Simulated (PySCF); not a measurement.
# C₅H₈: NMR shifts and spin-spin couplings

Aim: predict the NMR shifts and spin-spin couplings of C₅H₈ (`C=CC1CC1`).

Programs: PySCF 2.14.0, with density-fitted response routines of our own. Each step states its level of theory. These are calculated values for one molecule in the gas phase, unless marked as measured. Atoms are numbered from 0 throughout.

## Step 1: Starting geometry

13 atoms, charge 0, multiplicity 1; geometry from: GFN2-xTB.

Bonds of the start (Å): C0–C1 1.32, C1–C2 1.47, C2–C3 1.51, C3–C4 1.49, C4–C2 1.51, C0–H5 1.08, C0–H6 1.08, C1–H7 1.08, C2–H8 1.08, C3–H9 1.08, C3–H10 1.08, C4–H11 1.08, C4–H12 1.08.

## Step 2: NMR shieldings: PBE0/pcSseg-1

Job settings and geometry (Å):

```
{"job": {"kind": "nmr", "xc": "PBE0", "basis": "pcSseg-1"}, "charge": 0, "multiplicity": 1}
C      2.246781    -0.149501    -0.172459
C      1.015892    -0.312768     0.283468
C     -0.183066     0.256443    -0.345870
C     -1.330718     0.708747     0.520732
C     -1.475838    -0.518569    -0.315170
H      2.449560     0.429061    -1.058659
H      3.099824    -0.585049     0.318069
H      0.838921    -0.898239     1.176838
H      0.016369     0.837922    -1.238057
H     -1.864358     1.600879     0.231059
H     -1.232182     0.588867     1.589153
H     -2.109143    -0.480120    -1.188246
H     -1.476431    -1.477187     0.181413
```

With the program's defaults for keys left out, this is: GIAO PBE0/pcSseg-1 NMR shielding, non-relativistic, gas phase.

**Question.** This job is followed by: B3LYP/pcJ-1 indirect spin-spin coupling, non-relativistic, gas phase. Predict these results of the whole session: 13C shifts against TMS (PBE0/pcSseg-1, means over atoms taken as alike); 1H shifts against TMS (PBE0/pcSseg-1, means over atoms taken as alike); largest coupling of the table (B3LYP/pcJ-1).

**Answer**, as computed:

| quantity | value |
| --- | --- |
| 13C shifts against TMS (PBE0/pcSseg-1, means over atoms taken as alike) | 151.8, 118.2, 20.2, 9.1 ppm |
| 1H shifts against TMS (PBE0/pcSseg-1, means over atoms taken as alike) | 5.50, 5.32, 5.22, 1.35, 0.75, 0.31 ppm |
| measured, and computed on the same scale | C2 δ 14.7, 20.2; C3 δ 6.6, 9.1; H7 δ 5.32, 5.32; H6 δ 4.84, 5.22; H5 δ 5.04, 5.50; H8 δ 1.35, 1.35 ppm |
| largest coupling of the table (B3LYP/pcJ-1) | 1J(C,H) C3–H9, 168.1 Hz |

What this shows: The most deshielded carbon is C1 (alkene CH), at 151.8 ppm: an sp2 carbon of a C=C bond. At PBE0/pcSseg-1: The largest span, 227 ppm, is at C1, where the paramagnetic term is -218 ppm. 2 measured 13C shifts can be compared: mean absolute error 4.0 ppm, mean signed error +4.0 ppm. 4 measured 1H shifts can be compared: mean absolute error 0.21 ppm, mean signed error +0.21 ppm. Vibration, temperature and solvent are missing from the calculation, and it holds one conformer, so part of the miss against the measured shifts is not the functional's. In the run at B3LYP/pcJ-1, the largest coupling of the table is C3–H9 (mean over like pairs), 168.1 Hz, of which the Fermi-contact term gives 166.5 Hz. Couplings across rotatable bonds belong to this one conformer; where others are populated, the observed values are averages. The 4 measured couplings differ from the computed sizes by 1.0 Hz on average; vibrational averaging and surroundings are not included.

**Sources of the measured values.**

Pretsch, Buehlmann, Badertscher, Structure Determination of Organic Compounds, 4th ed. (2009) reports, for a solution: 13C shift of C2 against TMS 14.7 ppm; 13C shift of C3, C4 against TMS 6.6 ppm; 1H shift of H7 against TMS 5.32 ppm; 1H shift of H6 against TMS 4.84 ppm; 1H shift of H5 against TMS 5.04 ppm; 1H shift of H8 against TMS 1.35 ppm.

Wall-clock times with 13 atoms in the input: PBE0/pcSseg-1 NMR shielding, 9.5 s; B3LYP/pcJ-1 indirect spin-spin coupling, 20 s. They ran on one thread (processor not recorded). This isn't a like-for-like benchmark.
